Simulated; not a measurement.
# AlH (triplet): correlated methods under varied settings at distance Al1–H2 = 3.029 Å

What do other methods and options give for AlH (triplet) at this geometry, and how long do they take?

The runs use an electronic-structure code, Gaussian basis; the settings change from run to run.

17 further runs of the same task are left out: 4 for a known fault of the program, 10 that didn't finish, 3 set aside as unsound or not needed.

### 1 The system

The geometry derives from a PBE0/def2-TZVP stationary point (not a proven minimum). One bond is set to the value named and the two fragments are kept rigid.

2 atoms, charge 0, spin multiplicity 3.

Atoms are counted from 1 here; the program's logs count them from 0.

No contacts short enough for the rule that draws bonds.

As a file:

```xyz
2
AlH
Al    0.00000    0.00000    0.00000
H     0.00000    0.00000    3.02900
```

### 2 CCSD(T) on ROHF/cc-pVDZ

File in.yaml:

```yaml
crystal:
  periodic: [false, false, false]
  atoms:
    - {symbol: Al, position_ang: [0.000000, 0.000000, 0.000000]}
    - {symbol: H, position_ang: [0.000000, 0.000000, 3.029000]}
basis:
  gaussian: {orbitals: cc-pVDZ}
magnetization: {spin_polarized: false, initial_magnetization: 2}
correlation: {method: ccsd_t, electrons: valence, diis_vectors: 12}
```

Launch:

```sh
$ dft run in.yaml --threads 1 --pin off --events-out ev --progress --plain --max-ram 2393MiB
```

The log of the run, shortened:

```text
Functional definition: HF
  name "HF"
  cite "Fock, Z. Phys. 61, 126 (1930) doi:10.1007/BF01340294"
  parent pbe
[...]
226 factors; integrals over basis functions are off by at most 7.7e-4 eV
[...]
mean field -6595.19550253 eV, -242.3689643339 hartree, gradient 1.7e-6 eV, S^2 2.000000; 9 other end points of the search recorded, 0 dependent functions left out
[...]
determinant -6595.19550253 eV, -242.3689643339 hartree, with singles and doubles -6596.58617374 eV, -242.4200705582 hartree
determinant -6594.85183855 eV, -242.3563349156 hartree, with singles and doubles -6596.25027096 eV, -242.4077263588 hartree
determinant -6595.19550253 eV, -242.3689643339 hartree, with singles and doubles -6596.58917446 eV, -242.4201808325 hartree
determinant -6594.85183855 eV, -242.3563349156 hartree, with singles and doubles -6596.24975668 eV, -242.4077074594 hartree
[...]
5 core orbitals not correlated: weight in the atoms' cores, before any rotation towards them, 1.000 or more for the frozen orbitals, at most 0.000 for the correlated occupied ones
reference -6595.19550253 eV, -242.3689643339 hartree; 3, 1 occupied and 15, 17 virtual orbitals, 226 factors
second order -0.88409476 eV of doubles, -0.05548645 eV of singles
cycle   1  -1.39367100 eV  change    9.3e-7 eV  update   4.1e-6
perturbative correction -0.02314883 eV, -0.0008507040 hartree
Total energy: -6596.61232237 eV, -242.4210315025 hartree
```

Wall time 0.66 s (1 thread of Arm Neoverse V1, shared host).

From the report: correlation -1.4168 eV; T1 0.026; largest double amplitude 0.10.

### 3 FCI/6-31G*

File in.yaml:

```yaml
crystal:
  periodic: [false, false, false]
  atoms:
    - {symbol: Al, position_ang: [0.000000, 0.000000, 0.000000]}
    - {symbol: H, position_ang: [0.000000, 0.000000, 3.029000]}
basis:
  gaussian: {orbitals: "6-31G*"}
magnetization: {spin_polarized: false, initial_magnetization: 2}
hamiltonian: {pseudopotentials: {relativity: scalar}}
correlation: {method: fci, electrons: outside_noble_gas}
accuracy: high
```

The command is unchanged.

The log of the run, shortened:

```text
Functional definition: HF
  name "HF"
  cite "Fock, Z. Phys. 61, 126 (1930) doi:10.1007/BF01340294"
  parent pbe
[...]
322 factors; integrals over basis functions are off by at most 2.6e-9 eV
[...]
mean field -6605.54578365 eV, -242.7493301496 hartree, gradient 1.6e-8 eV, S^2 2.000000; 9 other end points of the search recorded, 0 dependent functions left out
[...]
determinant -6605.54578365 eV, -242.7493301496 hartree, with singles and doubles -6606.80818298 eV, -242.7957224692 hartree
determinant -6605.17633889 eV, -242.7357533047 hartree, with singles and doubles -6606.45309023 eV, -242.7826730511 hartree
determinant -6605.54578365 eV, -242.7493301496 hartree, with singles and doubles -6606.80961597 eV, -242.7957751305 hartree
determinant -6605.17633889 eV, -242.7357533047 hartree, with singles and doubles -6606.45323537 eV, -242.7826783851 hartree
5 core orbitals not correlated: weight in the atoms' cores, before any rotation towards them, 1.000 or more for the frozen orbitals, at most 0.000 for the correlated occupied ones
reference -6605.54578365 eV, -242.7493301496 hartree; 3, 1 occupied and 13, 15 virtual orbitals, 322 factors
state -6606.83301031 eV, -242.7966348566 hartree
Total energy: -6606.83301031 eV, -242.7966348566 hartree
Relativity: scalar
```

Wall time 0.78 s (1 thread of Arm Neoverse V1, shared host).

From the report: 3,600 determinants, symmetry B1.

### 4 CCSD(T) on ROHF/STO-3G

File in.yaml:

```yaml
crystal:
  periodic: [false, false, false]
  atoms:
    - {symbol: Al, position_ang: [0.000000, 0.000000, 0.000000]}
    - {symbol: H, position_ang: [0.000000, 0.000000, 3.029000]}
basis:
  gaussian: {orbitals: STO-3G}
magnetization: {spin_polarized: false, initial_magnetization: 2}
correlation: {method: ccsd_t, electrons: outside_noble_gas, diis_vectors: 4}
output: {forces: true}
```

Same command.

The log of the run, shortened:

```text
Functional definition: HF
  name "HF"
  cite "Fock, Z. Phys. 61, 126 (1930) doi:10.1007/BF01340294"
  parent pbe
[...]
101 factors; integrals over basis functions are off by at most 2.0e-5 eV
[...]
mean field -6512.37793885 eV, -239.3254750043 hartree, gradient 2.6e-6 eV, S^2 2.000000; 8 other end points of the search recorded, 0 dependent functions left out
[...]
determinant -6512.37793885 eV, -239.3254750043 hartree, with singles and doubles -6513.06384094 eV, -239.3506814412 hartree
determinant -6512.27287287 eV, -239.3216139008 hartree, with singles and doubles -6512.96485665 eV, -239.3470438357 hartree
determinant -6512.37793885 eV, -239.3254750043 hartree, with singles and doubles -6513.07154438 eV, -239.3509645375 hartree
determinant -6512.27287287 eV, -239.3216139008 hartree, with singles and doubles -6512.96583015 eV, -239.3470796113 hartree
5 core orbitals not correlated: weight in the atoms' cores, before any rotation towards them, 1.000 or more for the frozen orbitals, at most 0.000 for the correlated occupied ones
reference -6512.37793885 eV, -239.3254750043 hartree; 3, 1 occupied and 2, 4 virtual orbitals, 101 factors
second order -0.38391742 eV of doubles, -0.00023021 eV of singles
cycle   1  -0.69360728 eV  change   -1.7e-6 eV  update   3.8e-6
[...]
cycle   7  -0.69360924 eV  change    1.6e-8 eV  update   2.4e-8
perturbative correction -0.00000037 eV, -0.0000000137 hartree
[...]
Total energy: -6513.07154846 eV, -239.3509646874 hartree
Atom 0 at     0.000000     0.000000     0.000000 Å, force     0.000000    -0.000000     0.040366 eV/Å
Atom 1 at     0.000000     0.000000     3.029000 Å, force     0.000000     0.000000    -0.040366 eV/Å
Dipole moment:    -0.000000    -0.000000    -0.009975 e Å
```

Run time: 0.3 s. Hardware: 1 thread of Arm Neoverse V1, shared host.

From the report: correlation -0.6936 eV; T1 0.004; largest double amplitude 0.13.

### 5 BCCD(T)/6-31G*

File in.yaml:

```yaml
crystal:
  periodic: [false, false, false]
  atoms:
    - {symbol: Al, position_ang: [0.000000, 0.000000, 0.000000]}
    - {symbol: H, position_ang: [0.000000, 0.000000, 3.029000]}
basis:
  gaussian: {orbitals: "6-31G*"}
magnetization: {spin_polarized: true, initial_magnetization: 2}
hamiltonian: {xc: {name: B3LYP}, pseudopotentials: {relativity: none}}
correlation: {method: bccd_t, electrons: outside_noble_gas}
```

Same command.

The log of the run, shortened:

```text
Functional definition: B3LYP
  name "B3LYP"
  cite "Stephens, Devlin, Chabalowski & Frisch, J. Phys. Chem. 98, 11623 (1994) doi:10.1021/j100096a001"
  cite "Becke, Phys. Rev. A 38, 3098 (1988) doi:10.1103/PhysRevA.38.3098"
  cite "Lee, Yang & Parr, Phys. Rev. B 37, 785 (1988) doi:10.1103/PhysRevB.37.785"
  cite "Vosko, Wilk & Nusair, Can. J. Phys. 58, 1200 (1980) doi:10.1139/p80-159"
[...]
198 factors; integrals over basis functions are off by at most 2.4e-4 eV
[...]
mean field -6608.85462843 eV, -242.8709279523 hartree, gradient 7.6e-7 eV, S^2 2.004905; 9 other end points of the search recorded, 0 dependent functions left out
5 core orbitals not correlated: weight in the atoms' cores, before any rotation towards them, 1.000 or more for the frozen orbitals, at most 0.000 for the correlated occupied ones
reference -6594.69133013 eV, -242.3504363399 hartree; 3, 1 occupied and 13, 15 virtual orbitals, 198 factors
second order -0.82927962 eV of doubles, -0.05586323 eV of singles
cycle   1  -1.12978204 eV  change   -2.5e-1 eV  update   5.7e-2
[...]
cycle  13  -1.27580169 eV  change   -5.8e-7 eV  update   1.4e-6
perturbative correction -0.01604487 eV, -0.0005896382 hartree
Total energy: -6595.98317669 eV, -242.3979108253 hartree
```

Wall time 1.5 s (1 thread of Arm Neoverse V1, shared host).

From the report: ⟨S²⟩ of the determinant 2.005 (pure triplet: 2.00); correlation -1.2918 eV; largest double amplitude 0.10.

### 6 BCCD on UHF/6-31G*

File in.yaml:

```yaml
crystal:
  periodic: [false, false, false]
  atoms:
    - {symbol: Al, position_ang: [0.000000, 0.000000, 0.000000]}
    - {symbol: H, position_ang: [0.000000, 0.000000, 3.029000]}
basis:
  gaussian: {orbitals: "6-31G*"}
magnetization: {spin_polarized: true, initial_magnetization: 2}
correlation: {method: bccd, electrons: all, diis_vectors: 4}
accuracy: high
scf: {omitted_lower_state_checks: [cluster_reference]}
output: {forces: true}
```

Launched as before.

The log of the run, shortened:

```text
Functional definition: HF
  name "HF"
  cite "Fock, Z. Phys. 61, 126 (1930) doi:10.1007/BF01340294"
  parent pbe
[...]
322 factors; integrals over basis functions are off by at most 2.6e-9 eV
[...]
mean field -6594.82373261 eV, -242.3553020415 hartree, gradient 2.6e-8 eV, S^2 2.013961; 15 other end points of the search recorded, 0 dependent functions left out
reference -6594.82373261 eV, -242.3553020415 hartree; 8, 6 occupied and 13, 15 virtual orbitals, 322 factors
second order -1.03404679 eV of doubles, -0.00000000 eV of singles
cycle   1  -1.27806247 eV  change   -2.4e-1 eV  update   5.7e-2
[...]
cycle  33  -1.42718366 eV  change  -8.2e-10 eV  update   1.3e-9
[...]
Total energy: -6596.25091627 eV, -242.4077500735 hartree
Atom 0 at     0.000000     0.000000     0.000000 Å, force    -0.000000     0.000000     0.009022 eV/Å
Atom 1 at     0.000000     0.000000     3.029000 Å, force     0.000000    -0.000000    -0.009022 eV/Å
Dipole moment:    -0.000000    -0.000000     0.020737 e Å
Checks for a lower state left out: cluster_reference
```

Wall time 1.6 s (1 thread of Arm Neoverse V1, shared host).

From the report: ⟨S²⟩ of the determinant 2.014 (pure triplet: 2.00); correlation -1.4272 eV; largest double amplitude 0.10.

### 7 CCSDT(Q)/B/def2-TZVP

File in.yaml:

```yaml
crystal:
  periodic: [false, false, false]
  atoms:
    - {symbol: Al, position_ang: [0.000000, 0.000000, 0.000000]}
    - {symbol: H, position_ang: [0.000000, 0.000000, 3.029000]}
basis:
  gaussian: {orbitals: def2-TZVP}
magnetization: {spin_polarized: false, initial_magnetization: 2}
hamiltonian: {xc: {name: B3LYP}}
correlation: {method: ccsdt_q_b, electrons: outside_noble_gas, diis_vectors: 1}
scf: {lower_state_search: light}
```

Launched as before.

The log of the run, shortened:

```text
Functional definition: B3LYP
  name "B3LYP"
  cite "Stephens, Devlin, Chabalowski & Frisch, J. Phys. Chem. 98, 11623 (1994) doi:10.1021/j100096a001"
  cite "Becke, Phys. Rev. A 38, 3098 (1988) doi:10.1103/PhysRevA.38.3098"
  cite "Lee, Yang & Parr, Phys. Rev. B 37, 785 (1988) doi:10.1103/PhysRevB.37.785"
  cite "Vosko, Wilk & Nusair, Can. J. Phys. 58, 1200 (1980) doi:10.1139/p80-159"
[...]
465 factors; integrals over basis functions are off by at most 1.6e-7 eV
[...]
mean field -6609.38510591 eV, -242.8904226402 hartree, gradient 9.7e-6 eV, S^2 2.000000; 9 other end points of the search recorded, 0 dependent functions left out
[...]
5 core orbitals not correlated: weight in the atoms' cores, before any rotation towards them, 1.000 or more for the frozen orbitals, at most 0.000 for the correlated occupied ones
reference -6594.99878114 eV, -242.3617349562 hartree; 3, 1 occupied and 35, 37 virtual orbitals, 465 factors
second order -1.06033309 eV of doubles, -0.12585597 eV of singles
cycle   1  -1.44332956 eV  change   -2.6e-1 eV  update   6.1e-2
[...]
cycle  32  -1.63895153 eV  change   -8.9e-8 eV  update   4.9e-7
perturbative correction -0.00014207 eV, -0.0000052208 hartree
Total energy: -6596.63787473 eV, -242.4219705347 hartree
```

Wall time 10 s (1 thread of Arm Neoverse V1, shared host).

From the report: correlation -1.6391 eV; T1 0.030; largest double amplitude 0.10. The orbitals are Kohn-Sham ones, so correlation energy and T1 don't compare with those on Hartree-Fock orbitals.

### 8 The runs in one table

```
                                   level         correlated  functions  energy (eV)    time
                 CCSD(T) on ROHF/cc-pVDZ            valence         23   -6596.6123  0.66 s
             FCI/6-31G* (relativity set)  outside noble gas         21   -6606.8330  0.78 s
                  CCSD(T) on ROHF/STO-3G  outside noble gas         10   -6513.0715   0.3 s
      BCCD(T)/6-31G* (on B3LYP orbitals)  outside noble gas         21   -6595.9832   1.5 s
                      BCCD on UHF/6-31G*                all         21   -6596.2509   1.6 s
CCSDT(Q)/B/def2-TZVP (on B3LYP orbitals)  outside noble gas         43   -6596.6379    10 s
```

### 9 Outcome

| quantity | value |
| --- | --- |
| runs | 6 |
| quickest | CCSD(T) on ROHF/STO-3G, 0.3 s |
| slowest | CCSDT(Q)/B/def2-TZVP (on B3LYP orbitals), 10 s |

**Reading.** Total energies in different bases, with other cores or another treatment of relativity can't be set against each other. CCSDT(Q)/B/def2-TZVP (on B3LYP orbitals) took 33 times as long as CCSD(T) on ROHF/STO-3G; the jobs differ in more than the method.
